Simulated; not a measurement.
# AlH3 (triplet): correlated methods under varied settings at distance Al1–H3 = 1.843 Å

Aim: run AlH3 (triplet) at one geometry under a spread of methods and options, and see what each costs and gives.

Program: an electronic-structure code, Gaussian basis. Level of theory: the settings change from run to run. These are calculated values, not measurements.

14 further runs of the same task are left out: 1 for a mislabelled method, 8 that didn't finish, 5 set aside as unsound or not needed.

### Step 1. The geometry

The geometry derives from a PBE0/def2-TZVP stationary point (not a proven minimum). One bond is set to the value named and the two fragments are kept rigid.

4 atoms, charge 0, spin multiplicity 3.

Atoms are counted from 1 here; the program's logs count them from 0.

Bond lengths: Al1–H2 1.590 Å, Al1–H3 1.843 Å, Al1–H4 1.843 Å, H3–H4 0.841 Å. Angles: H2–Al1–H3 101.8°, H2–Al1–H4 101.8°, H3–Al1–H4 26.4°, Al1–H3–H4 76.8°, Al1–H4–H3 76.8°.

As a file:

| atom | x (Å) | y (Å) | z (Å) |
| --- | --- | --- | --- |
| Al1 | 0.0000 | 0.0744 | -0.0956 |
| H2 | 0.0000 | -1.3724 | -0.7540 |
| H3 | 0.4207 | -0.3098 | 1.6570 |
| H4 | -0.4207 | -0.3098 | 1.6570 |

### Step 2. MRCISD+Q(2,5)/cc-pVDZ

in.yaml

```yaml
crystal:
  periodic: [false, false, false]
  atoms:
    - {symbol: Al, position_ang: [0.000000, 0.074413, -0.095633]}
    - {symbol: H, position_ang: [0.000000, -1.372409, -0.753982]}
    - {symbol: H, position_ang: [0.420650, -0.309773, 1.656991]}
    - {symbol: H, position_ang: [-0.420650, -0.309773, 1.656991]}
basis:
  gaussian: {orbitals: cc-pVDZ}
magnetization: {spin_polarized: false, initial_magnetization: 2}
correlation: {method: fic_mrcisd_q, electrons: valence, active_space: {window: {electrons: 2, orbitals: 5}}}
scf: {lower_state_search: full}
```

Run with:

```bash
$ dft run in.yaml --threads 1 --pin off --events-out ev --progress --plain --max-ram 2393MiB
```

What it wrote, shortened:

```text
Functional definition: HF
  name "HF"
  cite "Fock, Z. Phys. 61, 126 (1930) doi:10.1007/BF01340294"
  parent pbe
[...]
310 factors; integrals over basis functions are off by at most 9.4e-4 eV
[...]
mean field -6626.99554498 eV, -243.5375943391 hartree, gradient 3.2e-6 eV, S^2 2.000000; 4 other end points of the search recorded, 0 dependent functions left out
reference -6626.99554498 eV, -243.5375943391 hartree; 9, 7 occupied and 24, 26 virtual orbitals, 310 factors
state -6627.09189738 eV, -243.5411352244 hartree
contracted CI cycle   1: correlation 0.00000000 eV, 0.0000000000 hartree, residual 1.13e1 eV
contracted CI cycle   2: correlation -2.27259973 eV, -0.0835164997 hartree, residual 1.80e0 eV
contracted CI cycle   3: correlation -2.34274735 eV, -0.0860943772 hartree, residual 4.42e-1 eV
contracted CI cycle   4: correlation -2.34823016 eV, -0.0862958668 hartree, residual 1.44e-1 eV
contracted CI cycle   5: correlation -2.34881813 eV, -0.0863174742 hartree, residual 4.72e-2 eV
contracted CI cycle   6: correlation -2.34888711 eV, -0.0863200092 hartree, residual 1.76e-2 eV
contracted CI cycle   7: correlation -2.34889480 eV, -0.0863202919 hartree, residual 5.67e-3 eV
contracted CI cycle   8: correlation -2.34889548 eV, -0.0863203168 hartree, residual 1.75e-3 eV
contracted CI cycle   9: correlation -2.34889554 eV, -0.0863203190 hartree, residual 4.66e-4 eV
state -6627.09189738 eV, -243.5411352244 hartree; corrected -6629.58201821 eV, -243.6326454772 hartree
WARN: 1 active orbitals are nearly empty or full. The corrections depend on them more than the energy does, and are more stable in an active space without them
Total energy: -6629.58201821 eV, -243.6326454772 hartree
```

Run time: 0.78 s. Hardware: 1 thread of Arm Neoverse V2, shared host.

From the report: 12 determinants; active occupations 0.99, 0.99, 0.01, 0.01, 0.00. The report marks this result as in doubt.

### Step 3. CCSDT on UHF/6-31G

in.yaml

```yaml
crystal:
  periodic: [false, false, false]
  atoms:
    - {symbol: Al, position_ang: [0.000000, 0.074413, -0.095633]}
    - {symbol: H, position_ang: [0.000000, -1.372409, -0.753982]}
    - {symbol: H, position_ang: [0.420650, -0.309773, 1.656991]}
    - {symbol: H, position_ang: [-0.420650, -0.309773, 1.656991]}
basis:
  gaussian: {orbitals: 6-31G, point_charges: [{charge: 1.00, position_ang: [2.977, -0.382, 0.394]}]}
magnetization: {spin_polarized: true, initial_magnetization: 2}
correlation: {method: ccsdt, electrons: valence}
scf: {lower_state_search: off}
output: {forces: true}
```

Launched as before.

What it wrote, shortened:

```text
Functional definition: HF
  name "HF"
  cite "Fock, Z. Phys. 61, 126 (1930) doi:10.1007/BF01340294"
  parent pbe
[...]
408 factors; integrals over basis functions are off by at most 6.7e-8 eV
[...]
mean field -6626.52813846 eV, -243.5204174662 hartree, gradient 2.2e-6 eV, S^2 2.002019; 0 other end points of the search recorded, 0 dependent functions left out
5 core orbitals not correlated: weight in the atoms' cores, before any rotation towards them, 1.000 or more for the frozen orbitals, at most 0.000 for the correlated occupied ones
reference -6626.52813846 eV, -243.5204174662 hartree; 4, 2 occupied and 10, 12 virtual orbitals, 408 factors
second order -1.07369150 eV of doubles, -0.00000000 eV of singles
cycle   1  -1.38460963 eV  change   -3.1e-1 eV  update   5.2e-2
[...]
cycle  13  -1.58641429 eV  change    5.8e-7 eV  update   3.2e-7
[...]
Total energy: -6628.11455275 eV, -243.5787171162 hartree
Atom 0 at     0.000000     0.074413    -0.095633 Å, force     0.505890     0.884994    -1.212111 eV/Å
Atom 1 at     0.000000    -1.372409    -0.753982 Å, force     0.208904    -0.486740    -0.023054 eV/Å
Atom 2 at     0.420650    -0.309773     1.656991 Å, force    -1.378759    -0.330650     0.797616 eV/Å
Atom 3 at    -0.420650    -0.309773     1.656991 Å, force     1.229009    -0.104049     0.681280 eV/Å
Dipole moment:    -0.600522     0.096001     0.251445 e Å
Checks for a lower state left out: starts, cluster_reference, orbital_swaps, neighbouring_geometries, increment
```

It took 0.84 s on 1 thread of Arm Neoverse V2, shared host.

From the report: ⟨S²⟩ of the determinant 2.002 (pure triplet: 2.00); correlation -1.5864 eV; T1 0.014; largest double amplitude 0.03.

### Step 4. CCSDT on ROHF/STO-3G

in.yaml

```yaml
crystal:
  periodic: [false, false, false]
  atoms:
    - {symbol: Al, position_ang: [0.000000, 0.074413, -0.095633]}
    - {symbol: H, position_ang: [0.000000, -1.372409, -0.753982]}
    - {symbol: H, position_ang: [0.420650, -0.309773, 1.656991]}
    - {symbol: H, position_ang: [-0.420650, -0.309773, 1.656991]}
basis:
  gaussian: {orbitals: STO-3G}
magnetization: {spin_polarized: false, initial_magnetization: 2}
correlation: {method: ccsdt, electrons: valence}
output: {forces: true}
```

The command is unchanged.

What it wrote, shortened:

```text
Functional definition: HF
  name "HF"
  cite "Fock, Z. Phys. 61, 126 (1930) doi:10.1007/BF01340294"
  parent pbe
[...]
181 factors; integrals over basis functions are off by at most 3.5e-8 eV
[...]
mean field -6544.14818583 eV, -240.4930100465 hartree, gradient 1.2e-6 eV, S^2 2.000000; 0 other end points of the search recorded, 0 dependent functions left out
5 core orbitals not correlated: weight in the atoms' cores, before any rotation towards them, 1.000 or more for the frozen orbitals, at most 0.000 for the correlated occupied ones
reference -6544.14818583 eV, -240.4930100465 hartree; 4, 2 occupied and 3, 5 virtual orbitals, 181 factors
second order -0.80095611 eV of doubles, -0.00282499 eV of singles
cycle   1  -1.09462645 eV  change   -2.9e-1 eV  update   5.0e-2
[...]
cycle  12  -1.30792579 eV  change    4.8e-7 eV  update   3.9e-7
[...]
Total energy: -6545.45611163 eV, -240.5410754328 hartree
Atom 0 at     0.000000     0.074413    -0.095633 Å, force     0.000000    -0.954928    -0.742219 eV/Å
Atom 1 at     0.000000    -1.372409    -0.753982 Å, force     0.000000     1.113498     0.683050 eV/Å
Atom 2 at     0.420650    -0.309773     1.656991 Å, force    -0.073614    -0.079285     0.029585 eV/Å
Atom 3 at    -0.420650    -0.309773     1.656991 Å, force     0.073614    -0.079285     0.029585 eV/Å
Dipole moment:     0.000000     0.311887     0.223637 e Å
```

Wall time 0.39 s (1 thread of Arm Neoverse V2, shared host).

From the report: correlation -1.3079 eV; T1 0.014; largest double amplitude 0.08.

### Step 5. CASSCF(2,5)/cc-pVDZ

Changes to in.yaml since step 4:

```diff
@@ -8,5 +8,4 @@
 basis:
-  gaussian: {orbitals: STO-3G}
+  gaussian: {orbitals: cc-pVDZ}
 magnetization: {spin_polarized: false, initial_magnetization: 2}
-correlation: {method: ccsdt, electrons: valence}
-output: {forces: true}
+correlation: {active_space: {window: {electrons: 2, orbitals: 5}, states: [{multiplicity: 3, weights: [1, 0.5, 1]}]}}
```

Same command.

What it wrote:

```text
Functional definition: HF
  name "HF"
  cite "Fock, Z. Phys. 61, 126 (1930) doi:10.1007/BF01340294"
  parent pbe
  exchange = exact_x
  correlation = 0
613 factors; integrals over basis functions are off by at most 1.9e-7 eV
mean field evaluation 1: about -6626.0602 eV, gradient 8.4e0 eV
mean field evaluation 2: about -6626.0628 eV, gradient 8.4e0 eV
mean field evaluation 4: about -6626.9832 eV, gradient 7.0e-1 eV
mean field evaluation 8: about -6626.9956 eV, gradient 2.7e-3 eV
mean field -6626.99558857 eV, -243.5375959412 hartree, gradient 3.2e-6 eV, S^2 2.000000; 0 other end points of the search recorded, 0 dependent functions left out
reference -6626.99558857 eV, -243.5375959412 hartree; 9, 7 occupied and 24, 26 virtual orbitals, 613 factors
state -6627.02752814 eV, -243.5387696984 hartree
state -6623.82365221 eV, -243.4210294297 hartree
state -6622.46985498 eV, -243.3712782992 hartree
Total energy: -6624.56368369 eV, -243.4482250850 hartree
```

Wall time 0.42 s (1 thread of Arm Neoverse V2, shared host).

From the report: 25 determinants; active occupations (of the averaged states) 0.95, 0.44, 0.36, 0.24, 0.00.

### Step 6. MP2 on ROHF/cc-pVDZ

Changes to in.yaml since step 5:

```diff
@@ -8,4 +8,4 @@
 basis:
-  gaussian: {orbitals: cc-pVDZ}
+  gaussian: {orbitals: cc-pVDZ, point_charges: [{charge: 1.00, position_ang: [3.651, -0.729, -0.816]}]}
 magnetization: {spin_polarized: false, initial_magnetization: 2}
-correlation: {active_space: {window: {electrons: 2, orbitals: 5}, states: [{multiplicity: 3, weights: [1, 0.5, 1]}]}}
+correlation: {method: mp2, electrons: valence}
```

Launched as before.

What it wrote:

```text
Functional definition: HF
  name "HF"
  cite "Fock, Z. Phys. 61, 126 (1930) doi:10.1007/BF01340294"
  parent pbe
  exchange = exact_x
  correlation = 0
310 factors; integrals over basis functions are off by at most 9.4e-4 eV
mean field evaluation 1: about -6626.4763 eV, gradient 9.1e0 eV
mean field evaluation 2: about -6626.4788 eV, gradient 9.1e0 eV
mean field evaluation 4: about -6627.4284 eV, gradient 7.8e-1 eV
mean field evaluation 8: about -6627.4432 eV, gradient 2.2e-3 eV
mean field -6627.44324113 eV, -243.5540468692 hartree, gradient 3.1e-6 eV, S^2 2.000000; 0 other end points of the search recorded, 0 dependent functions left out
mean field evaluation 16: about -6627.4679 eV, gradient 2.1e-1 eV
5 core orbitals not correlated: weight in the atoms' cores, before any rotation towards them, 1.000 or more for the frozen orbitals, at most 0.000 for the correlated occupied ones
reference -6627.44324113 eV, -243.5540468692 hartree; 4, 2 occupied and 24, 26 virtual orbitals, 310 factors
second order -1.86606473 eV of doubles, -0.01575720 eV of singles
Total energy: -6629.32506306 eV, -243.6232025494 hartree
```

It took 0.15 s on 1 thread of Arm Neoverse V2, shared host.

### Step 7. CASSCF(6,8)/def2-mTZVP

Changes to in.yaml since step 6:

```diff
@@ -8,4 +8,6 @@
 basis:
-  gaussian: {orbitals: cc-pVDZ, point_charges: [{charge: 1.00, position_ang: [3.651, -0.729, -0.816]}]}
+  gaussian: {orbitals: def2-mTZVP}
 magnetization: {spin_polarized: false, initial_magnetization: 2}
-correlation: {method: mp2, electrons: valence}
+hamiltonian: {pseudopotentials: {relativity: none}}
+correlation: {active_space: {window: {electrons: 6, orbitals: 8}}}
+accuracy: high
```

Same command.

What it wrote:

```text
Functional definition: HF
  name "HF"
  cite "Fock, Z. Phys. 61, 126 (1930) doi:10.1007/BF01340294"
  parent pbe
  exchange = exact_x
  correlation = 0
567 factors; integrals over basis functions are off by at most 3.9e-9 eV
mean field evaluation 1: about -6625.8764 eV, gradient 8.7e0 eV
mean field evaluation 2: about -6625.8775 eV, gradient 8.7e0 eV
mean field evaluation 4: about -6626.8002 eV, gradient 7.7e-1 eV
mean field evaluation 8: about -6626.8133 eV, gradient 2.0e-3 eV
mean field -6626.81325531 eV, -243.5308953171 hartree, gradient 4.0e-8 eV, S^2 2.000000; 0 other end points of the search recorded, 0 dependent functions left out
reference -6626.81325531 eV, -243.5308953171 hartree; 9, 7 occupied and 22, 24 virtual orbitals, 567 factors
state -6628.06844622 eV, -243.5770227324 hartree
Total energy: -6628.06844622 eV, -243.5770227324 hartree
```

Wall time 3.8 s (1 thread of Arm Neoverse V2, shared host).

From the report: 3,136 determinants; active occupations 1.97, 1.96, 1.00, 1.00, 0.03, 0.02, 0.01, 0.01.

### Step 8. All runs side by side

 † marks a result that the program doubts.

| level | correlated | functions | energy (eV) | time |
| --- | --- | --- | --- | --- |
| MRCISD+Q(2,5)/cc-pVDZ † | valence | 33 | -6629.5820 | 0.78 s |
| CCSDT on UHF/6-31G (beside a point charge) | valence | 19 | -6628.1146 | 0.84 s |
| CCSDT on ROHF/STO-3G | valence | 12 | -6545.4561 | 0.39 s |
| CASSCF(2,5)/cc-pVDZ (mean of several states) |  | 33 | -6624.5637 | 0.42 s |
| MP2 on ROHF/cc-pVDZ (beside a point charge) | valence | 33 | -6629.3251 | 0.15 s |
| CASSCF(6,8)/def2-mTZVP |  | 31 | -6628.0684 | 3.8 s |

### Step 9. What came out

| quantity | value |
| --- | --- |
| runs | 6 |
| quickest | MP2 on ROHF/cc-pVDZ (beside a point charge), 0.15 s |
| slowest | CASSCF(6,8)/def2-mTZVP, 3.8 s |

In words: Total energies in different bases, with other cores or another treatment of relativity can't be set against each other. CASSCF(6,8)/def2-mTZVP took 25 times as long as MP2 on ROHF/cc-pVDZ (beside a point charge); the jobs differ in more than the method.
